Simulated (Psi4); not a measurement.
**C2H4 (ethylene): B2PLYP/4ZaPa-NR (density fitting, density fitting for correlation, sweep point 3)**

What is the vertical ionisation energy of C2H4 (ethylene) at B2PLYP/4ZaPa-NR (density fitting, density fitting for correlation, sweep point 3)? 

Program for the calculation: Psi4 1.11.

**What is known from experiment.**

Ethylene is a planar molecule of D₂h symmetry, its two CH₂ groups joined by a σ and a π bond, and the spin–spin couplings map this framework. They were measured by ¹³C NMR on gaseous, doubly enriched ¹³C₂H₄ at room temperature and extrapolated to zero density. The one-bond couplings are ¹J(C,C) = 67.92 ± 0.02 Hz and ¹J(C,H) = 156.03 ± 0.02 Hz, and ²J(C,H) is −2.55 Hz [1]. Between protons the coupling is 2.53 Hz within a CH₂ group, 11.81 Hz cis and 19.18 Hz trans across the double bond, each ± 0.02 Hz [1]. The absolute shieldings of the isolated molecule, referenced to external liquid TMS, are 64.367 ± 0.003 ppm for ¹³C and 25.462 ± 0.002 ppm for ¹H [1].

The molecular symmetry divides the vibrations into infrared-active and infrared-inactive sets. Gas-phase fundamentals quoted from earlier work include the active modes ν₇ (CH₂ wag) at 949.3, ν₁₂ (CH₂ scissoring) at 1443.5, ν₁₁ (CH stretch) at 2988.7 and ν₉ (CH stretch) at 3105.5 cm⁻¹, and the inactive ν₈ at 943 and ν₃ (scissoring) at 1342 cm⁻¹ [4]. Anharmonicity is decisive for the CH stretches, whose harmonic wavenumbers lie higher by roughly 150 cm⁻¹.

Condensed surroundings move these bands unevenly. For ethylene held in a type I clathrate hydrate at 6 K, tentative assignments put ν₇ at 949.54, a component of ν₁₂ at 1434.79, ν₁₁ at 2974.33 and ν₉ at 3090.16 cm⁻¹ [4]. The wag is thus almost unmoved, while the CH stretches fall by 14–15 cm⁻¹. Bands tentatively given to ν₈ (937.25), ν₄ (1023.79), ν₆ (1222.66) and ν₃ (1338.13 cm⁻¹) also appear there [4], presumably because the water cage lowers the symmetry. Ethylene formed by adding hydrogen atoms to C₂H₂ ice at 10 K shows ν₇ at 956 and ν₁₂ at 1437 cm⁻¹ in reflection–absorption spectra [3]; the wag is here about 7 cm⁻¹ above its gas value.

Ethylene gas flowing in argon over activated carbon gave bands at 950, 1420, 2970 and 3129 cm⁻¹ [5]. The first agrees with ν₇. The others lie 19–24 cm⁻¹ from the nearest infrared-active gas-phase fundamentals listed here, possibly because they mark maxima of rotational envelopes, and are doubtful as band origins.

The π electrons give rise to the first strong absorption in the vacuum ultraviolet. At 1 mbar, ethylene gas shows a doublet with peaks at 172.8 and 174.1 nm [6], or 7.1–7.2 eV. The peaks stand on a continuum, and added argon shifts them to the red [6]. They fall where the π→3s Rydberg transition is known to begin, overlapping the broad π→π* band, so neither is a vertical π→π* energy.

Although it has no dipole moment, the neutral molecule binds a positron: resonant annihilation in low-pressure gas gives a binding energy of 20 ± 10 meV, the wide error bar reflecting additional uncertainties in the measurement [2].

Sources

[1] "Gas-Phase Studies of NMR Shielding and Indirect Spin–Spin Coupling in 13C-Enriched Ethane and Ethylene" (2024, doi:10.3390/molecules29184460)
[2] "Effect of chlorination on positron binding to hydrocarbons: experiment and theory" (2021, arXiv:2104.05338)
[3] "Formation of complex molecules in translucent clouds: Acetaldehyde, vinyl alcohol, ketene, and ethanol via nonenergetic processing of C2H2 ice" (2020, arXiv:2002.06971)
[4] "Infrared spectroscopy of clathrate hydrates for planetary science: the ethylene case" (2021, arXiv:2104.07107)
[5] "Ethylene Elimination Using Activated Carbons Obtained from Baru (Dipteryx alata vog.) Waste and Impregnated with Copper Oxide" (2024, doi:10.3390/molecules29122717)
[6] "Absorption spectroscopy of xenon and ethylene-noble gas mixtures at high pressure: Towards Bose-Einstein condensation of vacuum ultraviolet photons" (2016, arXiv:1608.00502)

This is context; the session makes no direct comparison.

## 1. The structure to begin with

C2H4 has 6 atoms, charge 0, and is taken as a singlet. SMILES: `C=C`. The shape is that of a PBE0-D4/def2-TZVP optimisation.

Bond lengths: C1–C2 1.323 Å, C1–H3 1.085 Å, C1–H4 1.085 Å, C2–H5 1.085 Å, C2–H6 1.085 Å. Angles: C1–C2–H5 121.7°, C1–C2–H6 121.7°, C2–C1–H3 121.7°, C2–C1–H4 121.7°, H5–C2–H6 116.7°, H3–C1–H4 116.7°.

## 2. A single-point energy at B2PLYP/4ZaPa-NR (density fitting, density fitting for correlation, sweep point 3)

Input file job.inp:

```
memory 1600 MB

molecule system {
  C     -0.087440    -0.639940    -0.142820
  C      0.087490     0.639940     0.142810
  H      0.031980    -1.412740     0.608940
  H     -0.357440    -0.969100    -1.140500
  H     -0.032090     1.412740    -0.608910
  H      0.357510     0.969090     1.140480
  units angstrom
  symmetry c1
}

set {
  basis                4ZaPa-NR
  puream               true
  scf_type             df
  dft_radial_points    99
  dft_spherical_points 590
  num_frozen_docc      2
}

energy("b2plyp")
print_variables()
```

Command:

```console
psi4 -i job.inp -o job.out -n 1
```

job.out:

```text
[...]
  Running in c1 symmetry.
[...]
  Nuclear repulsion =   33.486417439004661
[...]
  Multiplicity = 1
[...]
  Nalpha       = 8
  Nbeta        = 8
[...]
    Number of basis functions: 302
[...]
   @DF-RKS iter   1:   -78.26348379509078   -5.32297e-01   1.91733e-03 DIIS/ADIIS
[...]
   @DF-RKS iter   6:   -78.43531078797633   -1.37577e-07   1.51394e-07 DIIS
[...]
    Orbital Energies [Eh]
    ---------------------
    Doubly Occupied:
       1A    -10.615236     2A    -10.613890     3A     -0.879165
       4A     -0.670401     5A     -0.545581     6A     -0.495263
       7A     -0.420066     8A     -0.323391
[...]
  @DF-RKS Final Energy:   -78.43531078797633
   => Energetics <=
    Nuclear Repulsion Energy =             33.4864174390046614
    One-Electron Energy =                -170.4772311139774672
    Two-Electron Energy =                  64.4468016446647454
    DFT Exchange-Correlation Energy =      -5.8912987576682845
    Empirical Dispersion Energy =           0.0000000000000000
    VV10 Nonlocal Energy =                  0.0000000000000000
    Total Energy =                        -78.4353107879763343
[...]
 Multipole Moments:
 ------------------------------------------------------------------------------------
     Multipole            Electronic (a.u.)      Nuclear  (a.u.)        Total (a.u.)
 ------------------------------------------------------------------------------------
 L = 1.  Multiply by 2.5417464519 to convert [e a0] to [Debye]
 Dipole X            :          0.0000727           -0.0001124           -0.0000397
 Dipole Y            :          0.0000104           -0.0000080            0.0000023
 Dipole Z            :         -0.0000150            0.0000241            0.0000090
 Magnitude           :                                                    0.0000408
[...]
```

It took 96 s on 1 thread of Intel Xeon at 2.70GHz, shared host; peak memory 1.4 GiB.

## 3. The doublet cation, same level

Input file input.in:

```
memory 1.6 GB

molecule system {
  1 2
  C     -0.087440    -0.639940    -0.142820
  C      0.087490     0.639940     0.142810
  H      0.031980    -1.412740     0.608940
  H     -0.357440    -0.969100    -1.140500
  H     -0.032090     1.412740    -0.608910
  H      0.357510     0.969090     1.140480
  symmetry c1
}

set {
  basis 4ZaPa-NR
  reference uks
  puream true
  scf_type df
  dft_radial_points 99
  dft_spherical_points 590
  num_frozen_docc 2
  maxiter 100
}

E, wfn = energy("b2plyp", return_wfn=True)
```

Command:

```console
psi4 input.in input.out -n 1
```

input.out:

```text
[...]
  Running in c1 symmetry.
[...]
  Nuclear repulsion =   33.486417439004661
[...]
  Multiplicity = 2
[...]
  Nalpha       = 8
  Nbeta        = 7
[...]
    Number of basis functions: 302
[...]
   @DF-UKS iter   1:   -78.02923480725124   -2.98048e-01   9.55693e-04 DIIS/ADIIS
[...]
   @DF-UKS iter   6:   -78.06912158369906   -8.25429e-07   8.05584e-07 DIIS
[...]
   @S^2 Observed:                7.528099395E-01
[...]
    Orbital Energies [Eh]
    ---------------------
    Alpha Occupied:
       1A    -10.966179     2A    -10.964759     3A     -1.236675
       4A     -0.982118     5A     -0.860003     6A     -0.818101
       7A     -0.718600     8A     -0.688163
    Alpha Virtual:
       9A     -0.261636    10A     -0.147813    11A     -0.120679
      12A     -0.117587    13A     -0.094754    14A     -0.079496
      15A     -0.068331    16A     -0.063326    17A     -0.051814
      18A     -0.046917    19A     -0.046860    20A     -0.037958
      21A     -0.024221    22A     -0.023668    23A     -0.012035
      24A     -0.011595    25A      0.011967    26A      0.016507
[...]
  @DF-UKS Final Energy:   -78.06912158369906
   => Energetics <=
    Nuclear Repulsion Energy =             33.4864174390046614
    One-Electron Energy =                -165.2939306974639635
    Two-Electron Energy =                  59.4975943722424674
    DFT Exchange-Correlation Energy =      -5.7592026974822357
    Empirical Dispersion Energy =           0.0000000000000000
    VV10 Nonlocal Energy =                  0.0000000000000000
    Total Energy =                        -78.0691215836990580
[...]
 Multipole Moments:
 ------------------------------------------------------------------------------------
     Multipole            Electronic (a.u.)      Nuclear  (a.u.)        Total (a.u.)
 ------------------------------------------------------------------------------------
 L = 1.  Multiply by 2.5417464519 to convert [e a0] to [Debye]
 Dipole X            :          0.0000907           -0.0001124           -0.0000217
 Dipole Y            :          0.0000042           -0.0000080           -0.0000038
 Dipole Z            :         -0.0000197            0.0000241            0.0000043
 Magnitude           :                                                    0.0000224
[...]
```

It took 2.6 min on 1 thread of Intel Xeon at 2.70GHz, shared host; peak memory 1.4 GiB.

## 4. Outcome

At B2PLYP/4ZaPa-NR (density fitting, density fitting for correlation, sweep point 3), 2 core orbitals frozen:

| quantity | value |
| --- | --- |
| singlet C2H4: total energy | -78.55186 Eh |
| singlet C2H4: HOMO energy (SCF part's orbitals) | -8.80 eV |
| singlet C2H4: LUMO energy (SCF part's orbitals) | 0.15 eV |
| singlet C2H4: HOMO–LUMO gap (SCF part's orbitals) | 8.95 eV |
| doublet cation: total energy | -78.16251 Eh |
| doublet cation: HOMO energy (SCF part's orbitals) (highest over α and β) | -18.73 eV |
| doublet cation: LUMO energy (SCF part's orbitals) (lowest over α and β) | -11.20 eV |
| doublet cation: ⟨S²⟩ | 0.753 |
| vertical ionisation energy (to the doublet cation) | 10.595 eV |

**Reading.** The vertical ionisation energy comes to 10.59 eV (244 kcal/mol). −ε(HOMO) before ionisation, 8.80 eV, is 1.79 eV below this ionisation energy.
